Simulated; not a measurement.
# P2+ (doublet): the correlation ladder at distance P1–P2 = 2.181 Å, 6-31G

How much of the correlation energy of P2+ (doublet) does each wave-function method recover here?

Program: an electronic-structure code, Gaussian basis. Level of theory: 6-31G, core rule «outside noble gas», up to 10 orbitals frozen. These are calculated values, not measurements.

The runs, in order: UHF; CCSD(T) on ROHF; CCSD(T) on UHF; BCCD(T) on ROHF; CISD as a restricted active space (open shells left free, so some higher excitations enter); CCSDT(Q) on ROHF; CCSDT(Q) on UHF; CISDTQ; CCSDTQ on ROHF; CCSDTQ on UHF; CASSCF and MRCISD+Q, 3 electrons in 3 orbitals; CASSCF and NEVPT2, 3 electrons in 3 orbitals; CASSCF and MRCISD+Q, 9 electrons in 8 orbitals; CASSCF and MRCISD+Q(relaxed), 9 electrons in 8 orbitals; CASSCF and NEVPT2, 9 electrons in 8 orbitals; Full CI; Full CI in the symmetry of the determinant.

36 further runs of the same task are left out: 8 for a known fault of the program, 23 that didn't finish, 5 set aside as unsound or not needed. Runs told in other sessions of the task aren't counted.

## Step 1: The geometry

The geometry derives from a PBE0/def2-TZVP stationary point (not a proven minimum). One bond is set to the value named and the two fragments are kept rigid.

2 atoms, charge 1, spin multiplicity 2.

Atoms are counted from 1 here; the program's logs count them from 0.

Bond lengths: P1–P2 2.181 Å.

In the tables R marks a restricted open-shell determinant and U an unrestricted one; 'pair' is the active space of 3 electrons in 3 orbitals; 'valence' is the active space of 9 electrons in 8 orbitals; energies count from the table's Hartree-Fock row.

## Step 2: UHF

in.yaml

```yaml
crystal:
  periodic: [false, false, false]
  atoms:
    - {symbol: P, position_ang: [0.000000, 0.000000, 0.000000]}
    - {symbol: P, position_ang: [0.000000, 0.000000, 2.181000]}
basis:
  gaussian: {orbitals: 6-31G}
total_charge: 1
magnetization: {spin_polarized: true, initial_magnetization: 1}
hamiltonian: {xc: hf}
output: {orbitals: {seedname: orbitals}}
```

The run is started by

```bash
$ dft run in.yaml --threads 1 --pin off --events-out ev --progress --plain --max-ram 2393MiB
```

Log:

```text
Functional definition: HF
  name "HF"
  cite "Fock, Z. Phys. 61, 126 (1930) doi:10.1007/BF01340294"
  parent pbe
  exchange = exact_x
  correlation = 0
280 factors; integrals over basis functions are off by at most 2.0e-4 eV
mean field evaluation 1: about -18530.7393 eV, gradient 2.5e0 eV
mean field evaluation 2: about -18530.7445 eV, gradient 2.5e0 eV
mean field evaluation 4: about -18530.7974 eV, gradient 1.3e-1 eV
mean field evaluation 8: about -18530.7975 eV, gradient 5.3e-5 eV
mean field evaluation 16: about -18531.6013 eV, gradient 2.8e-1 eV
mean field evaluation 32: about -18530.9680 eV, gradient 7.0e-2 eV
mean field evaluation 64: about -18531.9505 eV, gradient 9.9e-1 eV
mean field evaluation 96: about -18530.9977 eV, gradient 8.1e0 eV
mean field evaluation 128: about -18530.7975 eV, gradient 1.2e-4 eV
mean field -18532.01942524 eV, -681.0391524238 hartree, gradient 1.2e-5 eV, S^2 2.372905; 9 other end points of the search recorded, 0 dependent functions left out
reference -18532.01942524 eV, -681.0391524238 hartree; 15, 14 occupied and 11, 12 virtual orbitals, 280 factors
Total energy: -18532.01942524 eV, -681.0391524238 hartree
```

It took 0.6 s on 1 thread of Arm Neoverse V1, shared host.

From the report: ⟨S²⟩ of the determinant 2.373 (pure doublet: 0.75). The determinant of HF (⟨S²⟩ 2.37) is far from a pure spin state, so its energy mixes those of several spin states; that is harmless only where they are near-degenerate.

## Step 3: CCSD(T) on ROHF

in.yaml

```yaml
crystal:
  periodic: [false, false, false]
  atoms:
    - {symbol: P, position_ang: [0.000000, 0.000000, 0.000000]}
    - {symbol: P, position_ang: [0.000000, 0.000000, 2.181000]}
basis:
  gaussian: {orbitals: 6-31G}
total_charge: 1
magnetization: {spin_polarized: false, initial_magnetization: 1}
correlation: {method: ccsd_t, electrons: outside_noble_gas}
```

Launched as before.

Log, shortened:

```text
Functional definition: HF
  name "HF"
  cite "Fock, Z. Phys. 61, 126 (1930) doi:10.1007/BF01340294"
  parent pbe
[...]
280 factors; integrals over basis functions are off by at most 2.0e-4 eV
[...]
mean field -18530.84612400 eV, -680.9960343983 hartree, gradient 1.4e-6 eV, S^2 0.750000; 15 other end points of the search recorded, 0 dependent functions left out
[...]
determinant -18530.84612400 eV, -680.9960343983 hartree, with singles and doubles -18534.61521264 eV, -681.1345458511 hartree
determinant -18530.79149287 eV, -680.9940267414 hartree, with singles and doubles -18534.60787995 eV, -681.1342763796 hartree
determinant -18529.66405624 eV, -680.9525942094 hartree, with singles and doubles -18534.47719291 eV, -681.1294737194 hartree
determinant -18528.72598805 eV, -680.9181208394 hartree, with singles and doubles -18531.41730174 eV, -681.0170247933 hartree
[...]
determinant -18530.79149287 eV, -680.9940267414 hartree, with singles and doubles -18534.60836901 eV, -681.1342943524 hartree
determinant -18529.66405624 eV, -680.9525942094 hartree, with singles and doubles -18534.48026394 eV, -681.1295865777 hartree
unrestricted determinant -18532.01942525 eV, -681.0391524238 hartree, S^2 2.3729
10 core orbitals not correlated: weight in the atoms' cores, before any rotation towards them, 1.000 or more for the frozen orbitals, at most 0.000 for the correlated occupied ones
reference -18530.79149287 eV, -680.9940267414 hartree; 5, 4 occupied and 11, 12 virtual orbitals, 280 factors
second order -3.75246213 eV of doubles, -0.00399444 eV of singles
cycle   1  -3.81687724 eV  change   -1.1e-6 eV  update   1.0e-6
perturbative correction -0.14474923 eV, -0.0053194362 hartree
WARN: the results are in doubt because among natural orbitals full CI differs from the method by -0.090 eV
Total energy: -18534.75311935 eV, -681.1396138291 hartree
In doubt: among natural orbitals full CI differs from the method by -0.090 eV
```

It took 2.2 s on 1 thread of Arm Neoverse V1, shared host.

From the report: correlation -3.9616 eV; T1 0.015; largest double amplitude 0.22. Mind the lines of doubt at the end of the log.

## Step 4: CCSD(T) on UHF

Edit in.yaml of step 3 so:

```diff
@@ -8,3 +8,3 @@
 total_charge: 1
-magnetization: {spin_polarized: false, initial_magnetization: 1}
+magnetization: {spin_polarized: true, initial_magnetization: 1}
 correlation: {method: ccsd_t, electrons: outside_noble_gas}
```

Launched as before.

Log, shortened:

```text
Functional definition: HF
  name "HF"
  cite "Fock, Z. Phys. 61, 126 (1930) doi:10.1007/BF01340294"
  parent pbe
[...]
280 factors; integrals over basis functions are off by at most 2.0e-4 eV
[...]
mean field -18532.01942524 eV, -681.0391524238 hartree, gradient 1.8e-6 eV, S^2 2.372905; 29 other end points of the search recorded, 0 dependent functions left out
determinant -18532.01942524 eV, -681.0391524238 hartree, with singles and doubles -18534.35387804 eV, -681.1249419816 hartree
determinant -18531.60343750 eV, -681.0238651563 hartree, with singles and doubles -18534.58037407 eV, -681.1332655571 hartree
determinant -18530.84500021 eV, -680.9959930999 hartree, with singles and doubles -18534.61925623 eV, -681.1346944501 hartree
determinant -18530.79753312 eV, -680.9942487164 hartree, with singles and doubles -18534.60804722 eV, -681.1342825269 hartree
[...]
determinant -18528.78613047 eV, -680.9203310323 hartree, with singles and doubles -18531.87940189 eV, -681.0340066604 hartree
determinant -18528.70423764 eV, -680.9173215265 hartree, with singles and doubles -18531.84675910 eV, -681.0328070601 hartree
determinant -18528.69165257 eV, -680.9168590335 hartree, with singles and doubles -18531.63070525 eV, -681.0248672275 hartree
[...]
10 core orbitals not correlated: weight in the atoms' cores, before any rotation towards them, 1.000 or more for the frozen orbitals, at most 0.000 for the correlated occupied ones
reference -18530.79753312 eV, -680.9942487164 hartree; 5, 4 occupied and 11, 12 virtual orbitals, 280 factors
second order -3.75019673 eV of doubles, -0.00000000 eV of singles
cycle   1  -3.81099011 eV  change   -1.3e-6 eV  update   1.1e-6
perturbative correction -0.14462237 eV, -0.0053147739 hartree
WARN: the results are in doubt because among natural orbitals full CI differs from the method by -0.090 eV
Total energy: -18534.75314560 eV, -681.1396147938 hartree
In doubt: among natural orbitals full CI differs from the method by -0.090 eV
```

Wall time 6 s (1 thread of Arm Neoverse V1, shared host).

From the report: ⟨S²⟩ of the determinant 0.751 (pure doublet: 0.75); correlation -3.9556 eV; T1 0.015; largest double amplitude 0.22. Mind the lines of doubt at the end of the log.

## Step 5: BCCD(T) on ROHF

Edit in.yaml of step 4 so:

```diff
@@ -8,3 +8,3 @@
 total_charge: 1
-magnetization: {spin_polarized: true, initial_magnetization: 1}
-correlation: {method: ccsd_t, electrons: outside_noble_gas}
+magnetization: {spin_polarized: false, initial_magnetization: 1}
+correlation: {method: bccd_t, electrons: outside_noble_gas}
```

Same command.

Log, shortened:

```text
Functional definition: HF
  name "HF"
  cite "Fock, Z. Phys. 61, 126 (1930) doi:10.1007/BF01340294"
  parent pbe
[...]
280 factors; integrals over basis functions are off by at most 2.0e-4 eV
[...]
mean field -18530.84612400 eV, -680.9960343983 hartree, gradient 1.4e-6 eV, S^2 0.750000; 15 other end points of the search recorded, 0 dependent functions left out
[...]
determinant -18530.84612400 eV, -680.9960343983 hartree, with singles and doubles -18534.61521264 eV, -681.1345458511 hartree
determinant -18530.79149287 eV, -680.9940267414 hartree, with singles and doubles -18534.60787995 eV, -681.1342763796 hartree
determinant -18529.66405624 eV, -680.9525942094 hartree, with singles and doubles -18534.47719291 eV, -681.1294737194 hartree
determinant -18528.72598805 eV, -680.9181208394 hartree, with singles and doubles -18531.41730174 eV, -681.0170247933 hartree
[...]
determinant -18530.79149287 eV, -680.9940267414 hartree, with singles and doubles -18534.60836901 eV, -681.1342943524 hartree
determinant -18529.66405624 eV, -680.9525942094 hartree, with singles and doubles -18534.48026394 eV, -681.1295865777 hartree
unrestricted determinant -18532.01942525 eV, -681.0391524238 hartree, S^2 2.3729
10 core orbitals not correlated: weight in the atoms' cores, before any rotation towards them, 1.000 or more for the frozen orbitals, at most 0.000 for the correlated occupied ones
reference -18530.79149287 eV, -680.9940267414 hartree; 5, 4 occupied and 11, 12 virtual orbitals, 280 factors
second order -3.75246213 eV of doubles, -0.00399444 eV of singles
cycle   1  -3.79640978 eV  change    2.0e-2 eV  update   4.3e-3
[...]
cycle   8  -3.80210336 eV  change   -2.1e-6 eV  update   1.8e-6
perturbative correction -0.15733577 eV, -0.0057819829 hartree
WARN: the results are in doubt because among natural orbitals full CI differs from the method by -0.090 eV
Total energy: -18534.75093200 eV, -681.1395334456 hartree
In doubt: among natural orbitals full CI differs from the method by -0.090 eV
```

Run time: 2.4 s. Hardware: 1 thread of Arm Neoverse V1, shared host.

From the report: correlation -3.9594 eV; largest double amplitude 0.22. Mind the lines of doubt at the end of the log.

## Step 6: CISD as a restricted active space (open shells left free, so some higher excitations enter)

Edit in.yaml of step 5 so:

```diff
@@ -9,2 +9,2 @@
 magnetization: {spin_polarized: false, initial_magnetization: 1}
-correlation: {method: bccd_t, electrons: outside_noble_gas}
+correlation: {active_space: {ras: {orbitals: [4, 1, 11], electrons: 9, max_holes: 2, max_particles: 2}, fixed_orbitals: true}}
```

Same command.

Log:

```text
Functional definition: HF
  name "HF"
  cite "Fock, Z. Phys. 61, 126 (1930) doi:10.1007/BF01340294"
  parent pbe
  exchange = exact_x
  correlation = 0
280 factors; integrals over basis functions are off by at most 2.0e-4 eV
mean field evaluation 1: about -18530.7452 eV, gradient 3.2e0 eV
mean field evaluation 2: about -18530.7502 eV, gradient 3.2e0 eV
mean field evaluation 4: about -18530.7915 eV, gradient 1.2e-1 eV
mean field evaluation 8: about -18530.7915 eV, gradient 6.6e-5 eV
mean field evaluation 16: about -18530.8461 eV, gradient 6.7e-5 eV
mean field evaluation 32: about -18530.7915 eV, gradient 7.5e-7 eV
mean field evaluation 64: about -18530.7577 eV, gradient 2.1e0 eV
mean field -18530.84612400 eV, -680.9960343983 hartree, gradient 1.4e-6 eV, S^2 0.750000; 12 other end points of the search recorded, 0 dependent functions left out
reference -18530.84612400 eV, -680.9960343983 hartree; 15, 14 occupied and 11, 12 virtual orbitals, 280 factors
state -18534.23983987 eV, -681.1207511561 hartree
Total energy: -18534.23983987 eV, -681.1207511561 hartree
```

Wall time 0.81 s (1 thread of Arm Neoverse V1, shared host).

From the report: 1,524 determinants.

## Step 7: CCSDT(Q) on ROHF

Edit in.yaml of step 6 so:

```diff
@@ -9,2 +9,2 @@
 magnetization: {spin_polarized: false, initial_magnetization: 1}
-correlation: {active_space: {ras: {orbitals: [4, 1, 11], electrons: 9, max_holes: 2, max_particles: 2}, fixed_orbitals: true}}
+correlation: {method: ccsdt_q, electrons: outside_noble_gas}
```

Launched as before.

Log, shortened:

```text
Functional definition: HF
  name "HF"
  cite "Fock, Z. Phys. 61, 126 (1930) doi:10.1007/BF01340294"
  parent pbe
[...]
494 factors; integrals over basis functions are off by at most 2.7e-8 eV
[...]
mean field -18530.84637621 eV, -680.9960436668 hartree, gradient 1.2e-6 eV, S^2 0.750000; 15 other end points of the search recorded, 0 dependent functions left out
[...]
determinant -18530.84637621 eV, -680.9960436668 hartree, with singles and doubles -18534.61541616 eV, -681.1345533303 hartree
determinant -18530.79177383 eV, -680.9940370665 hartree, with singles and doubles -18534.60808457 eV, -681.1342838992 hartree
determinant -18529.66439483 eV, -680.9526066525 hartree, with singles and doubles -18534.47739097 eV, -681.1294809982 hartree
determinant -18528.72617362 eV, -680.9181276587 hartree, with singles and doubles -18531.41748119 eV, -681.0170313880 hartree
[...]
determinant -18530.84637621 eV, -680.9960436668 hartree, with singles and doubles -18534.61982638 eV, -681.1347154029 hartree
determinant -18530.79177383 eV, -680.9940370665 hartree, with singles and doubles -18534.60857191 eV, -681.1343018086 hartree
determinant -18529.66439483 eV, -680.9526066525 hartree, with singles and doubles -18534.48046155 eV, -681.1295938400 hartree
[...]
unrestricted determinant -18532.01960286 eV, -681.0391589510 hartree, S^2 2.3729
10 core orbitals not correlated: weight in the atoms' cores, before any rotation towards them, 1.000 or more for the frozen orbitals, at most 0.000 for the correlated occupied ones
reference -18530.79177383 eV, -680.9940370665 hartree; 5, 4 occupied and 11, 12 virtual orbitals, 494 factors
second order -3.75250635 eV of doubles, -0.00399397 eV of singles
cycle   1  -3.53921365 eV  change    2.2e-1 eV  update   1.1e-1
[...]
cycle  16  -3.97611359 eV  change    4.1e-7 eV  update   5.6e-7
perturbative correction -0.07517042 eV, -0.0027624621 hartree
Total energy: -18534.84305785 eV, -681.1429190080 hartree
```

It took 6 s on 1 thread of Arm Neoverse V1, shared host.

From the report: correlation -4.0513 eV; T1 0.014; largest double amplitude 0.23.

## Step 8: CCSDT(Q) on UHF

Edit in.yaml of step 7 so:

```diff
@@ -8,3 +8,3 @@
 total_charge: 1
-magnetization: {spin_polarized: false, initial_magnetization: 1}
+magnetization: {spin_polarized: true, initial_magnetization: 1}
 correlation: {method: ccsdt_q, electrons: outside_noble_gas}
```

Same command.

Log, shortened:

```text
Functional definition: HF
  name "HF"
  cite "Fock, Z. Phys. 61, 126 (1930) doi:10.1007/BF01340294"
  parent pbe
[...]
494 factors; integrals over basis functions are off by at most 2.7e-8 eV
[...]
mean field -18532.01960286 eV, -681.0391589510 hartree, gradient 1.8e-6 eV, S^2 2.372873; 28 other end points of the search recorded, 0 dependent functions left out
determinant -18532.01960286 eV, -681.0391589510 hartree, with singles and doubles -18534.35409151 eV, -681.1249498267 hartree
determinant -18531.60361978 eV, -681.0238718548 hartree, with singles and doubles -18534.58059294 eV, -681.1332736007 hartree
determinant -18530.84525482 eV, -680.9960024566 hartree, with singles and doubles -18534.61945635 eV, -681.1347018047 hartree
determinant -18530.79781348 eV, -680.9942590194 hartree, with singles and doubles -18534.60825009 eV, -681.1342899820 hartree
[...]
determinant -18528.78762427 eV, -680.9203859286 hartree, with no singles and doubles
determinant -18528.78643239 eV, -680.9203421278 hartree, with singles and doubles -18531.87966631 eV, -681.0340163775 hartree
determinant -18528.70456919 eV, -680.9173337108 hartree, with singles and doubles -18531.84701165 eV, -681.0328163410 hartree
determinant -18528.69196839 eV, -680.9168706400 hartree, with singles and doubles -18531.63097557 eV, -681.0248771615 hartree
10 core orbitals not correlated: weight in the atoms' cores, before any rotation towards them, 1.000 or more for the frozen orbitals, at most 0.000 for the correlated occupied ones
reference -18530.79781348 eV, -680.9942590194 hartree; 5, 4 occupied and 11, 12 virtual orbitals, 494 factors
second order -3.75024115 eV of doubles, -0.00000000 eV of singles
cycle   1  -3.53323861 eV  change    2.2e-1 eV  update   1.1e-1
[...]
cycle  16  -3.97013253 eV  change   -3.6e-8 eV  update   5.5e-7
perturbative correction -0.07463596 eV, -0.0027428209 hartree
Total energy: -18534.84258196 eV, -681.1429015196 hartree
```

It took 11 s on 1 thread of Arm Neoverse V1, shared host.

From the report: ⟨S²⟩ of the determinant 0.751 (pure doublet: 0.75); correlation -4.0448 eV; T1 0.014; largest double amplitude 0.23.

## Step 9: CISDTQ

in.yaml

```yaml
crystal:
  periodic: [false, false, false]
  atoms:
    - {symbol: P, position_ang: [0.000000, 0.000000, 0.000000]}
    - {symbol: P, position_ang: [0.000000, 0.000000, 2.181000]}
basis:
  gaussian: {orbitals: 6-31G}
total_charge: 1
magnetization: {spin_polarized: false, initial_magnetization: 1}
correlation: {active_space: {ras: {orbitals: [4, 1, 11], electrons: 9, max_holes: 4, max_particles: 4}, fixed_orbitals: true}}
```

Same command.

Log:

```text
Functional definition: HF
  name "HF"
  cite "Fock, Z. Phys. 61, 126 (1930) doi:10.1007/BF01340294"
  parent pbe
  exchange = exact_x
  correlation = 0
280 factors; integrals over basis functions are off by at most 2.0e-4 eV
mean field evaluation 1: about -18530.7452 eV, gradient 3.2e0 eV
mean field evaluation 2: about -18530.7502 eV, gradient 3.2e0 eV
mean field evaluation 4: about -18530.7915 eV, gradient 1.2e-1 eV
mean field evaluation 8: about -18530.7915 eV, gradient 6.6e-5 eV
mean field evaluation 16: about -18530.8461 eV, gradient 6.7e-5 eV
mean field evaluation 32: about -18530.7915 eV, gradient 7.5e-7 eV
mean field evaluation 64: about -18530.7577 eV, gradient 2.1e0 eV
mean field -18530.84612400 eV, -680.9960343983 hartree, gradient 1.4e-6 eV, S^2 0.750000; 12 other end points of the search recorded, 0 dependent functions left out
reference -18530.84612400 eV, -680.9960343983 hartree; 15, 14 occupied and 11, 12 virtual orbitals, 280 factors
state -18534.81358749 eV, -681.1418359923 hartree
Total energy: -18534.81358749 eV, -681.1418359923 hartree
```

It took 4 s on 1 thread of Arm Neoverse V1, shared host.

From the report: 130,736 determinants.

## Step 10: CCSDTQ on ROHF

Edit in.yaml of step 9 so:

```diff
@@ -9,2 +9,2 @@
 magnetization: {spin_polarized: false, initial_magnetization: 1}
-correlation: {active_space: {ras: {orbitals: [4, 1, 11], electrons: 9, max_holes: 4, max_particles: 4}, fixed_orbitals: true}}
+correlation: {method: ccsdtq, electrons: outside_noble_gas}
```

Launched as before.

Log, shortened:

```text
Functional definition: HF
  name "HF"
  cite "Fock, Z. Phys. 61, 126 (1930) doi:10.1007/BF01340294"
  parent pbe
[...]
494 factors; integrals over basis functions are off by at most 2.7e-8 eV
[...]
mean field -18530.84637621 eV, -680.9960436668 hartree, gradient 1.2e-6 eV, S^2 0.750000; 15 other end points of the search recorded, 0 dependent functions left out
[...]
determinant -18530.84637621 eV, -680.9960436668 hartree, with singles and doubles -18534.61541616 eV, -681.1345533303 hartree
determinant -18530.79177383 eV, -680.9940370665 hartree, with singles and doubles -18534.60808457 eV, -681.1342838992 hartree
determinant -18529.66439483 eV, -680.9526066525 hartree, with singles and doubles -18534.47739097 eV, -681.1294809982 hartree
determinant -18528.72617362 eV, -680.9181276587 hartree, with singles and doubles -18531.41748119 eV, -681.0170313880 hartree
[...]
determinant -18530.84637621 eV, -680.9960436668 hartree, with singles and doubles -18534.61982638 eV, -681.1347154029 hartree
determinant -18530.79177383 eV, -680.9940370665 hartree, with singles and doubles -18534.60857191 eV, -681.1343018086 hartree
determinant -18529.66439483 eV, -680.9526066525 hartree, with singles and doubles -18534.48046155 eV, -681.1295938400 hartree
[...]
unrestricted determinant -18532.01960286 eV, -681.0391589510 hartree, S^2 2.3729
10 core orbitals not correlated: weight in the atoms' cores, before any rotation towards them, 1.000 or more for the frozen orbitals, at most 0.000 for the correlated occupied ones
reference -18530.79177383 eV, -680.9940370665 hartree; 5, 4 occupied and 11, 12 virtual orbitals, 494 factors
second order -3.75250635 eV of doubles, -0.00399397 eV of singles
cycle   1  -3.53921365 eV  change    2.2e-1 eV  update   1.1e-1
[...]
cycle  18  -4.04996268 eV  change    2.6e-7 eV  update   4.6e-7
Total energy: -18534.84173651 eV, -681.1428704499 hartree
```

Wall time 32 s (1 thread of Arm Neoverse V1, shared host); peak memory 0.29 GiB.

From the report: correlation -4.0500 eV; T1 0.014; largest double amplitude 0.24.

(Part 1 of 2 ends here.)
